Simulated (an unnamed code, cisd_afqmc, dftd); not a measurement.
System: C₂H₃N, charge 0, singlet. C2H3N (SMILES CC#N).
B3LYP-D3(BJ)/def2-TZVP minimum from the unnamed code:
```xyz
6

C     -0.0055     0.0046    -1.1739
C      0.0013    -0.0011     0.2805
N      0.0067    -0.0056     1.4298
H     -0.0055     1.0296    -1.5454
H      0.8782    -0.5072    -1.5556
H     -0.8946    -0.5041    -1.5473
```

Wanted: enthalpy of formation at 298 K (by atomisation, with harmonic B3LYP-D3(BJ) thermal terms and the atoms' measured values of the G2/97 table; no spin-orbit terms), in kJ/mol. Radicals and triplets start from unrestricted determinants; spin-orbit coupling is neglected. Correlated methods leave the cores frozen. Rows without X2C or -DK are non-relativistic. The Monte Carlo rows (phaseless AFQMC, CISD trial, step 0.005/hartree) carry one-sigma bars that omit the constraint's bias. Outlying blocks are dropped, and bars are widened where a walk drifts. Over all cases where full CI ran beside it in this data, AFQMC minus full CI had a median of +0.1 mEh and passed +0.4 mEh in a tenth of the cases. CBS(X,Y): correlation extrapolated as X^-3, Hartree-Fock from the larger set (Q,5: extrapolated as (X+1)exp(-9√X)). A bracket is a step between two methods taken in the basis named. Functionals run without relativity, which enters their misses. Double hybrids freeze cores in their MP2 part. '+ core + X2C': CCSD(T) terms for core correlation (cc-pwCVTZ) and scalar relativity (cc-pVTZ-DK). Where a partner has so few electrons that a lower coupled-cluster level is exact, that level stands in.

Measured: 18.0 kcal/mol, 75.3 kJ/mol (G2/97 table in ASE (Curtiss et al.)); atomic spin-orbit terms, which the calculations lack, would raise the computed values.

```tsv
level	program	enthalpy of formation at 298 K (kJ/mol)	error against that value
PBE-D3(BJ)/def2-TZVPD	unnamed code + dftd3	-11.7	-87.0
r2SCAN-D4/def2-TZVPD	unnamed code + dftd4	87.4	12.1
PBE0-D3(BJ)/def2-TZVPD	unnamed code + dftd3	63.5	-11.8
wB97X-V/def2-TZVPD	unnamed code	77.0	1.7
B2PLYP-D3(BJ)/def2-TZVPD	unnamed code + dftd3	85.1	9.8
MP2/cc-pVTZ	unnamed code	92.7	17.4
CCSD(T)/cc-pVDZ	unnamed code	287.5	212.2
CCSDT(Q)/cc-pVDZ	unnamed code	284.3	209.0
AFQMC/CISD/cc-pVDZ	cisd_afqmc	285.3 ± 1.2	210.0
CCSD(T)/CBS(cc-pVQZ,cc-pV5Z) + [AFQMC/CISD - CCSD(T)]/cc-pVDZ + core + X2C	unnamed code + cisd_afqmc	74.0 ± 1.2	-1.3
CCSD(T)/CBS(cc-pVQZ,cc-pV5Z) + [CCSDT(Q) - CCSD(T)]/cc-pVDZ + core + X2C	unnamed code	73.0	-2.3
```
